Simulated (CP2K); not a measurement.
# C2H4S (thiirane), step by step

We compute a geometry optimisation (PM6), then the harmonic vibrations of C2H4S (thiirane). 

The calculation is run with CP2K 2026.2.

2 further runs of the same task are left out: 2 set aside as unsound or not needed.

**What was measured.**

From NIST CCCBDB, for the gas: dipole moment 1.85 D.

CRC Handbook of Chemistry and Physics quotes, for the gas at 298.15 K: heat of formation 19.6 kcal/mol.

The runs below are set against these values where they give the same quantity.

## Step 1: Starting point

C2H4S has 7 atoms, charge 0, and is taken as a singlet. SMILES: `C1CS1`. All atoms were displaced at random from a relaxed shape. The run starts from this shape.

Bond lengths: C1–C2 1.496 Å, C1–S3 1.793 Å, C2–S3 1.803 Å, C1–H4 1.073 Å, C1–H5 1.002 Å, C2–H6 1.055 Å, C2–H7 1.085 Å. Some angles: C1–C2–S3 65.1°, C2–C1–S3 65.8°, C1–S3–C2 49.2°, C1–C2–H6 120.9°, C1–C2–H7 118.4°, S3–C2–H6 114.9°, S3–C2–H7 116.6°, C2–C1–H4 117.3°, C2–C1–H5 118.0°, S3–C1–H4 108.7°.

## Step 2: A structure relaxation at PM6 (run 1)

File run.inp:

```
&GLOBAL
    PROJECT_NAME run
    RUN_TYPE GEO_OPT
    PRINT_LEVEL LOW
&END GLOBAL

&FORCE_EVAL
    METHOD QS
    &DFT
        CHARGE 0
        MULTIPLICITY 1
        &QS
            METHOD PM6
            EPS_DEFAULT 1.0E-10
            &SE
                &COULOMB
                    CUTOFF [angstrom] 50
                    RC_RANGE [angstrom] 0
                &END COULOMB
                &EXCHANGE
                    CUTOFF [angstrom] 50
                    RC_RANGE [angstrom] 0
                &END EXCHANGE
            &END SE
        &END QS
        &POISSON
            PERIODIC NONE
            POISSON_SOLVER ANALYTIC
        &END POISSON
        &SCF
            SCF_GUESS ATOMIC
            EPS_SCF 1.0E-07
            MAX_SCF 150
            ADDED_MOS 2
            &DIAGONALIZATION
                ALGORITHM STANDARD
            &END DIAGONALIZATION
            &MIXING
                METHOD DIRECT_P_MIXING
                ALPHA 0.4
            &END MIXING
        &END SCF
        &PRINT
            &MOMENTS
                PERIODIC F
                REFERENCE COM
                MAX_MOMENT 1
            &END MOMENTS
            &MULLIKEN OFF
            &END MULLIKEN
            &HIRSHFELD OFF
            &END HIRSHFELD
        &END PRINT
    &END DFT
    &SUBSYS
        &CELL
            ABC [angstrom] 14.5 13.9 14.6
            PERIODIC NONE
        &END CELL
        &COORD
            C     -0.507024     0.180907    -0.554332
            C      0.588833    -0.005005     0.446627
            S     -0.942018    -0.878426     0.824815
            H     -0.466037    -0.415497    -1.445842
            H     -1.021204     1.040521    -0.534961
            H      0.840264     0.764173     1.123372
            H      1.441465    -0.615939     0.170297
        &END COORD
        &TOPOLOGY
            &CENTER_COORDINATES
            &END CENTER_COORDINATES
        &END TOPOLOGY
    &END SUBSYS
&END FORCE_EVAL

&MOTION
    &GEO_OPT
        OPTIMIZER LBFGS
        MAX_ITER 100
        MAX_FORCE 1.0E-04
        RMS_FORCE 6.7E-05
    &END GEO_OPT
    &PRINT
        &TRAJECTORY
            &EACH
                GEO_OPT 1
            &END EACH
        &END TRAJECTORY
        &FORCES ON
            &EACH
                GEO_OPT 1
            &END EACH
        &END FORCES
        &RESTART OFF
        &END RESTART
        &RESTART_HISTORY OFF
        &END RESTART_HISTORY
    &END PRINT
&END MOTION
```

Command:

```sh
OMP_NUM_THREADS=1 cp2k.psmp -i run.inp > run.out 2>&1
```

Log:

```text
CP2K| version string:                                       CP2K version 2026.2
[...]
 GLOBAL| Method name                                                        CP2K
[...]
 GLOBAL| Run type                                                        GEO_OPT
[...]
                             - Atoms:                                          7
[...]
                             - Spherical basis functions:                     21
[...]
 Number of electrons:                                                         18
[...]
     1 P_Mix/Diag. 0.40E+00    0.0     0.68409919       -12.8803245576 -1.29E+01
[...]
  *** SCF run converged in    24 steps ***
[...]
 ENERGY| Total FORCE_EVAL ( QS ) energy [hartree]            -17.362921111648408
[...]
 OPT| Step number                                                              1
[...]
 OPT| Total energy [hartree]                                      -17.3718794438
[...]
 OPT| Step number                                                             13
[...]
 OPT| Total energy [hartree]                                      -17.3745190535
[...]
 OPT| Step number                                                             14
[...]
 OPT| Total energy [hartree]                                      -17.3745191263
[...]
 ***                    GEOMETRY OPTIMIZATION COMPLETED                      ***
[...]
    16 DIIS/Diag.  0.86E-07    0.0     0.00000005       -17.3745191263 -4.97E-14
  *** SCF run converged in    16 steps ***
  Core-core repulsion energy [eV]:                            863.19582767431814
  Core Hamiltonian energy [eV]:                              -734.33171915353171
  Two-electron integral energy [eV]:                        -1203.29763558097648
  Electronic energy [eV]:                                   -1335.98053694401983
  Total energy [eV]:                                         -472.78470926970181
  Atomic reference energy [eV]:                               473.87179568632962
  Heat of formation [kcal/mol]:                                25.06881029425082
[...]
 SE_DIPOLE| Moment [Debye]         -0.98819992      -1.00122436       0.94060782
 SE_DIPOLE| Derivative [a.u.]       0.00000000       0.00000000       0.00000000
 ENERGY| Total FORCE_EVAL ( QS ) energy [hartree]            -17.374519126332096
[...]
```

Wall time 1 s (1 thread of Arm Neoverse V1, shared host).

Step by step:

| step | energy from the first frame kept (eV) | largest force (eV/Å) |
| --- | --- | --- |
| 1 | 0.0000 | 1.0888 |
| 2 | -0.0387 | 0.4193 |
| 3 | -0.0555 | 0.3638 |
| 4 | -0.0685 | 0.3038 |
| 5 | -0.0702 | 0.1352 |
| 6 | -0.0707 | 0.0503 |
| 7 | -0.0709 | 0.0428 |
| 8 | -0.0713 | 0.0477 |
| 9 | -0.0716 | 0.0855 |
| 10 | -0.0718 | 0.0357 |
| 11 | -0.0718 | 0.0110 |
| 12 | -0.0718 | 0.0073 |
| 13 | -0.0718 | 0.0080 |
| 14 | -0.0718 | 0.0031 |
| 15 | -0.0718 | 0.0031 |

After the run. Bond lengths: C1–C2 1.493 Å, C1–S3 1.846 Å, C2–S3 1.845 Å, C1–H4 1.091 Å, C1–H5 1.091 Å, C2–H6 1.091 Å, C2–H7 1.091 Å. Some angles: C1–C2–S3 66.1°, C2–C1–S3 66.1°, C1–S3–C2 47.7°, C1–C2–H6 119.6°, C1–C2–H7 119.6°, S3–C2–H6 116.8°, S3–C2–H7 116.8°, C2–C1–H4 119.6°, C2–C1–H5 119.6°, S3–C1–H4 116.8°.

## Step 3: Vibrational wavenumbers at PM6 (run 2)

File calc.inp:

```
&GLOBAL
 PROJECT calc
 RUN_TYPE VIBRATIONAL_ANALYSIS
 PRINT_LEVEL LOW
&END GLOBAL

! normal modes by finite differences
&VIBRATIONAL_ANALYSIS
 DX 0.005
 INTENSITIES T
 NPROC_REP 1
 ! extra output
 &PRINT
  &PROGRAM_RUN_INFO ON
  &END PROGRAM_RUN_INFO
 &END PRINT
&END VIBRATIONAL_ANALYSIS

&FORCE_EVAL
 METHOD Quickstep
 &DFT
  &QS
   METHOD PM6
   EPS_DEFAULT 1.0E-10
   &SE
    &COULOMB
     CUTOFF [angstrom] 50
     RC_RANGE [angstrom] 0
    &END COULOMB
    &EXCHANGE
     CUTOFF [angstrom] 50
     RC_RANGE [angstrom] 0
    &END EXCHANGE
   &END SE
  &END QS
  ! no periodic images
  &POISSON
   PERIODIC NONE
   POISSON_SOLVER ANALYTIC
  &END POISSON
  &SCF
   SCF_GUESS ATOMIC
   EPS_SCF 1.0E-08
   MAX_SCF 150
   ADDED_MOS 2
   &DIAGONALIZATION
    ALGORITHM STANDARD
   &END DIAGONALIZATION
   &MIXING
    METHOD DIRECT_P_MIXING
    ALPHA 0.4
   &END MIXING
  &END SCF
  &PRINT
   &MOMENTS
    PERIODIC F
    REFERENCE COM
    MAX_MOMENT 1
   &END MOMENTS
   &MULLIKEN OFF
   &END MULLIKEN
   &HIRSHFELD OFF
   &END HIRSHFELD
  &END PRINT
 &END DFT
 ! structure
 &SUBSYS
  ! vacuum box
  &CELL
   ABC 14.5 14 14.6
   PERIODIC NONE
  &END CELL
  &COORD
   C      6.516925     7.004751     6.933789
   C      7.625706     6.836174     7.919362
   S      6.085817     5.921888     8.364837
   H      6.586638     6.523768     5.956637
   H      5.996900     7.961785     6.866409
   H      7.905466     7.671354     8.563628
   H      8.495913     6.233682     7.653959
  &END COORD
  &TOPOLOGY
   &CENTER_COORDINATES
   &END CENTER_COORDINATES
  &END TOPOLOGY
 &END SUBSYS
&END FORCE_EVAL
```

Command:

```sh
OMP_NUM_THREADS=1 cp2k.psmp calc.inp > calc.out
```

Log:

```text
CP2K| version string:                                       CP2K version 2026.2
[...]
 GLOBAL| Method name                                                        CP2K
[...]
 GLOBAL| Run type                                           VIBRATIONAL_ANALYSIS
[...]
                             - Atoms:                                          7
[...]
                             - Spherical basis functions:                     21
[...]
  Dipole moment [Debye]
    X=    0.00131670 Y=   -0.00090459 Z=   -0.00761297     Total=     0.00777877
 VIB|
[...]
 VIB|Frequency (cm^-1)  6.2745081080E+02    6.4266049900E+02    8.1208370238E+02
 VIB|IR int (KM/Mole)   2.6730634669E+01    1.6709937239E-02    4.5942648758E+00
[...]
 VIB|Frequency (cm^-1)  1.2997312533E+03    1.3343965409E+03    2.6891313914E+03
 VIB|IR int (KM/Mole)   3.2504903851E+01    6.7992752696E-01    6.9983673046E-03
[...]
 VIB|Frequency (cm^-1)  2.7119562946E+03    2.7578359821E+03    2.7628058091E+03
 VIB|IR int (KM/Mole)   1.7513748743E+02    8.3399022944E+01    1.1590312497E+02
[...]
```

Run time: 3.6 s. Hardware: 1 thread of Arm Neoverse V1, shared host.

## Step 4: Summary of results

```
                               quantity          value
    run 1, PM6: total energy at the end   -17.37452 Eh
              run 1, PM6: dipole moment         1.69 D
          run 1, PM6: heat of formation  25.1 kcal/mol
 run 2, PM6: lowest harmonic wavenumber       627 cm⁻¹
run 2, PM6: highest harmonic wavenumber      2763 cm⁻¹
          run 2, PM6: zero-point energy   130.4 kJ/mol
```

The optimisation (run 1, PM6) took 14 steps. Experiment gives 1.85 D for the dipole moment (NIST CCCBDB), so the computed value is 0.16 D (9 %) too low. The measured heat of formation at 298 K is 19.6 kcal/mol (CRC Handbook of Chemistry and Physics); the method is off by +5.5 kcal/mol. All 15 modes (run 2, PM6) are real, so the shape is a minimum at this level.
